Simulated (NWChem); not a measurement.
# N2 (nitrogen): U-r2SCAN0/6-31++G(d,p) (density fitting with weigend coulomb fitting, spherical functions)

Wanted: a structure relaxation of N2 (nitrogen). 

The calculation is run with NWChem 7.3.0.

1 further run of the same task is left out (set aside as unsound or not needed).

**The experiment to reproduce.**

From Huber and Herzberg, Constants of Diatomic Molecules, for the gas: bond length 1.09769 Å.

The runs below are set against these values where they give the same quantity.

**1. Starting point**

N2 has 2 atoms, charge 0, and is taken as a singlet. As SMILES, `N#N`. All atoms were displaced at random from a relaxed shape. The run starts from this shape.

Bond lengths: N1–N2 1.077 Å.

**2. A structure relaxation at U-r2SCAN0/6-31++G(d,p) (density fitting with weigend coulomb fitting, spherical functions)**

work.nw reads:

```
start work
title "N2 r2SCAN0"
memory 2200 mb

geometry noautosym noautoz
N      0.472529    -0.150700     0.266573
N     -0.407517     0.134321    -0.285324
end

basis spherical bse
N library 6-31++G**
end

basis "cd basis" spherical
N library "weigend coulomb fitting"
end

dft
xc r2scan0
odft
grid medium
print low
end

driver
maxiter 60
end

task dft optimize
```

Started as:

```console
$ nwchem work.nw > work.out
```

The log of the run:

```text
[...]
 d= 0,ls=0.0,diis     1   -109.4331577451 -1.34D+02  3.62D-03  2.78D-02     0.2
[...]
         Total DFT energy =     -109.445516987749
[...]
@    0    -109.44551699  0.0D+00  0.05669  0.04006  0.00000  0.00000      0.8
[...]
         Total DFT energy =     -109.443257420238
[...]
         Total DFT energy =     -109.446999208303
[...]
@    1    -109.44699921 -1.5D-03  0.00448  0.00317  0.01183  0.01673      2.1
[...]
 d= 0,ls=0.0,diis     3   -109.4470080233 -2.35D-07  2.48D-06  2.35D-08     2.4
[...]
         Total DFT energy =     -109.447008023333
      One electron energy =     -194.318446530155
           Coulomb energy =       74.838718520352
    Exchange-Corr. energy =      -13.598429867409
 Nuclear repulsion energy =       23.631149853880
[...]
      <S2> =      0.0000 (Exact =     0.0000)
[...]
         Total DFT energy =   -109.447008023333
[...]
                         DFT ENERGY GRADIENTS
    atom               coordinates                        gradient
                 x          y          z           x          y          z
   1 N       0.847032  -0.274329   0.531193    0.000373  -0.000121   0.000234
   2 N      -0.847032   0.274329  -0.531193   -0.000373   0.000121  -0.000234
[...]
@    2    -109.44700802 -8.8D-06  0.00037  0.00026  0.00087  0.00123      2.6
[...]
      Optimization converged
[...]
@    2    -109.44700802 -8.8D-06  0.00037  0.00026  0.00087  0.00123      2.6
[...]
```

Run time: 3.3 s. Hardware: 1 thread of INTEL XEON PLATINUM 8581C at 2.30GHz (Emerald Rapids), shared host; peak memory 0.11 GiB.

The path in brief:

```csv
step,energy from the first frame kept (eV)
0,0.0000
1,-0.0403
2,-0.0406
```

After the run. Bond lengths: N1–N2 1.097 Å.

**3. Results**

At U-r2SCAN0/6-31++G** (density fitting with weigend coulomb fitting, spherical functions):

| quantity | value |
| --- | --- |
| total energy at the end | -109.44701 Eh |
| bond length | 1.097 Å |

At the final geometry: Bond lengths: N1–N2 1.097 Å. The optimisation took 3 steps and changed the energy by -0.041 eV. Experiment gives 1.098 Å for the bond length (Huber and Herzberg, Constants of Diatomic Molecules), so the computed value is within 0.001 Å.
